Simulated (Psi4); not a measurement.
# C3H6S (propylene sulfide) at revPBE/6-31G(d) (spherical functions)

Aim: the vertical ionisation energy of C3H6S (propylene sulfide) at revPBE/6-31G* (spherical functions), from 2 runs. 

The calculation is run with Psi4 1.11.

3 further runs of the same task are left out: 3 set aside as unsound or not needed.

**Measured values to compare with.**

NIST CCCBDB quotes, for the gas: dipole moment 1.95 D.

How close the calculation comes is told below.

### Step 1. The system as given

The species is C3H6S (10 atoms), meant as a singlet with charge 0. As SMILES, `CC1CS1`. The coordinates come from a PBE0-D4/def2-TZVP relaxation.

Bond lengths: C1–C2 1.500 Å, C2–C3 1.478 Å, C2–S4 1.812 Å, C3–S4 1.804 Å, C1–H5 1.092 Å, C1–H6 1.092 Å, C1–H7 1.095 Å, C2–H8 1.087 Å, C3–H9 1.085 Å, C3–H10 1.084 Å. Some angles: C1–C2–C3 120.3°, C1–C2–S4 118.6°, C3–C2–S4 65.6°, C2–C3–S4 66.2°, C2–S4–C3 48.2°, C1–C2–H8 115.2°, C3–C2–H8 115.5°, S4–C2–H8 112.5°, C2–C1–H5 111.2°, C2–C1–H6 110.6°.

### Step 2. The energy at revPBE/6-31G(d) (spherical functions)

File c3h6s.inp:

```
memory 2200 mb

molecule system {
  C     -1.45860401     1.84337114     0.29704605
  C      0.16007870    -0.07636383    -1.01616243
  C      1.71556896    -1.85998184     0.46657338
  S     -0.91749983    -3.32448179    -1.12920585
  H     -3.03435214     2.43168068    -0.89695851
  H     -2.23182324     1.06633466     2.04449469
  H     -0.34292860     3.52401797     0.75757231
  H      0.97902931     0.54221912    -2.79462148
  H      1.56042245    -1.77452842     2.50976416
  H      3.57010839    -2.37228659    -0.23852123
  units bohr
  symmetry c1
}

set basis 6-31G*
set puream true
set e_convergence 1e-09
set d_convergence 1e-08
set scf_type pk
set dft_radial_points 99
set dft_spherical_points 590

e_tot, wfn = energy("revpbe", return_wfn=True)
oeprop(wfn, "QUADRUPOLE", "WIBERG_LOWDIN_INDICES", "LOWDIN_CHARGES", title="REVPBE")
print_variables()
```

On the command line:

```sh
$ psi4 -n 1 c3h6s.inp c3h6s.out
```

c3h6s.out (excerpt; [...] marks lines left out):

```text
[...]
  Running in c1 symmetry.
[...]
  Nuclear repulsion =  161.000948948537257
[...]
  Multiplicity = 1
[...]
  Nalpha       = 20
  Nbeta        = 20
[...]
    Number of basis functions: 72
[...]
   @RKS iter   1:  -515.59159359114528    1.05161e-01   1.15178e-02 ADIIS/DIIS
[...]
   @RKS iter  12:  -515.97209197634413   -7.16227e-12   6.23392e-09 DIIS
[...]
    Orbital Energies [Eh]
    ---------------------
    Doubly Occupied:
       1A    -88.043102     2A     -9.945384     3A     -9.935108
       4A     -9.899941     5A     -7.658384     6A     -5.676574
       7A     -5.672692     8A     -5.663416     9A     -0.799360
      10A     -0.657456    11A     -0.554356    12A     -0.521205
      13A     -0.438046    14A     -0.396869    15A     -0.373298
      16A     -0.348380    17A     -0.325270    18A     -0.276237
      19A     -0.263886    20A     -0.184476
[...]
  @RKS Final Energy:  -515.97209197634413
   => Energetics <=
    Nuclear Repulsion Energy =            161.0009489485372569
    One-Electron Energy =               -1027.0720125750581246
    Two-Electron Energy =                 394.2457589766310093
    DFT Exchange-Correlation Energy =     -44.1467873264543087
    Empirical Dispersion Energy =           0.0000000000000000
    VV10 Nonlocal Energy =                  0.0000000000000000
    Total Energy =                       -515.9720919763441316
[...]
 Multipole Moments:
 ------------------------------------------------------------------------------------
     Multipole            Electronic (a.u.)      Nuclear  (a.u.)        Total (a.u.)
 ------------------------------------------------------------------------------------
 L = 1.  Multiply by 2.5417464519 to convert [e a0] to [Debye]
 Dipole X            :         -0.7655307            1.1980457            0.4325150
 Dipole Y            :         -5.1477056            5.8491614            0.7014558
 Dipole Z            :         -1.9641482            2.1944892            0.2303410
 Magnitude           :                                                    0.8556673
 L = 2.  Multiply by 1.3450342976 to convert [e a0^2] to [Debye ang]
 Quadrupole XX       :        -94.3789216           71.1187913          -23.2601304
 Quadrupole XY       :         22.0473686          -22.7407998           -0.6934312
[...]
```

Wall time 13 s (1 thread of Intel Xeon 6975P-C (Granite Rapids), shared host); peak memory 1.3 GiB.

### Step 3. The doublet cation: energy and forces at U-revPBE/6-31G(d) (spherical functions)

File job.inp:

```
memory 2200 MB

molecule {
  1 2
  C
  C 1 1.499546
  C 2 1.47785 1 120.31696
  S 3 1.804201 2 66.15199 1 110.0621
  H 1 1.091535 2 111.18224 3 -155.52241
  H 1 1.091598 5 108.14644 2 -121.58094
  H 1 1.094948 5 108.00361 6 -117.39216
  H 2 1.086585 3 115.47438 4 -104.44193
  H 3 1.085265 2 117.39978 8 148.38839
  H 3 1.084353 9 114.94147 2 146.99818
  symmetry c1
}

set {
  basis                6-31G*
  reference            uks
  puream               true
  e_convergence        1e-09
  d_convergence        1e-08
  scf_type             pk
  dft_radial_points    99
  dft_spherical_points 590
  maxiter              100
}

e, wfn = gradient("revpbe", return_wfn=True)
oeprop(wfn, "MULLIKEN_CHARGES", "LOWDIN_CHARGES", "QUADRUPOLE", title="REVPBE")
```

On the command line:

```sh
$ psi4 -i job.inp -o job.out -n 1
```

job.out (excerpt; [...] marks lines left out):

```text
[...]
  Running in c1 symmetry.
[...]
  Nuclear repulsion =  161.000944724794380
[...]
  Multiplicity = 2
[...]
  Nalpha       = 20
  Nbeta        = 19
[...]
    Number of basis functions: 72
[...]
   @UKS iter   1:  -515.28287254645352    4.13882e-01   1.14805e-02 DIIS/ADIIS
[...]
   @UKS iter  14:  -515.65663308449984   -1.13687e-12   7.86722e-09 DIIS
[...]
   @S^2 Observed:                7.534534856E-01
[...]
  @UKS Final Energy:  -515.65663308449984
   => Energetics <=
    Nuclear Repulsion Energy =            161.0009447247943797
    One-Electron Energy =               -1016.7290926631901584
    Two-Electron Energy =                 383.9116624961044408
    DFT Exchange-Correlation Energy =     -43.8401476422085565
    Empirical Dispersion Energy =           0.0000000000000000
    VV10 Nonlocal Energy =                  0.0000000000000000
    Total Energy =                       -515.6566330844998447
[...]
  -Total Gradient:
     Atom            X                  Y                   Z
    ------   -----------------  -----------------  -----------------
       1       -0.011705523418    -0.003240626135     0.008857547912
       2        0.020301280189     0.000045079332     0.005752807136
       3        0.009346621593     0.001067640597     0.002406717278
       4       -0.019388470134    -0.000956026282    -0.008316877132
       5       -0.001582619721    -0.006346398812     0.003405826893
       6       -0.002397945539     0.005772957390     0.005381693199
       7        0.007457181623     0.000967609312    -0.001770519640
       8        0.000837259718    -0.010415515698    -0.006184035724
       9       -0.004687169347     0.011038158218     0.002266482516
      10        0.001819308132     0.002064308181    -0.011800345840
[...]
  Mulliken Charges: (a.u.)
   Center  Symbol    Alpha    Beta     Spin     Total
       1     C     3.26147  3.23816  0.02331 -0.49963
       2     C     3.13177  3.15264 -0.02086 -0.28441
       3     C     3.21233  3.23760 -0.02527 -0.44994
       4     S     8.16890  7.21340  0.95550  0.61770
       5     H     0.37783  0.37905 -0.00122  0.24312
       6     H     0.39421  0.39455 -0.00034  0.21123
       7     H     0.37432  0.36564  0.00868  0.26004
       8     H     0.36126  0.34150  0.01976  0.29723
       9     H     0.35971  0.34118  0.01853  0.29911
      10     H     0.35818  0.33628  0.02190  0.30554
[...]
```

Run time: 23 s. Hardware: 1 thread of Intel Xeon 6975P-C (Granite Rapids), shared host; peak memory 1.3 GiB.

### Step 4. What came out

Level: revPBE/6-31G* (spherical functions).

| quantity | value |
| --- | --- |
| singlet C3H6S: total energy | -515.97209 Eh |
| singlet C3H6S: dipole moment | 2.17 D |
| singlet C3H6S: HOMO energy | -5.02 eV |
| singlet C3H6S: LUMO energy | -0.30 eV |
| singlet C3H6S: HOMO–LUMO gap | 4.72 eV |
| doublet cation: total energy | -515.65663 Eh |
| doublet cation: HOMO energy (highest over α and β) | -13.59 eV |
| doublet cation: LUMO energy (lowest over α and β) | -12.01 eV |
| doublet cation: ⟨S²⟩ | 0.753 |
| doublet cation: largest force on an atom | 1.086 eV/Å |
| vertical ionisation energy (to the doublet cation) | 8.584 eV |

**Reading.** Removing an electron at fixed nuclei costs 8.58 eV (198 kcal/mol). The negative HOMO energy of the first species, 5.02 eV, lies 3.56 eV below that difference. At revPBE/6-31G*: Experiment gives 1.95 D for the dipole moment (NIST CCCBDB), so the computed value is 0.22 D (12 %) too high. Mulliken charges (doublet cation) run from -0.50 on C1 to +0.62 on S4; they depend strongly on the basis.
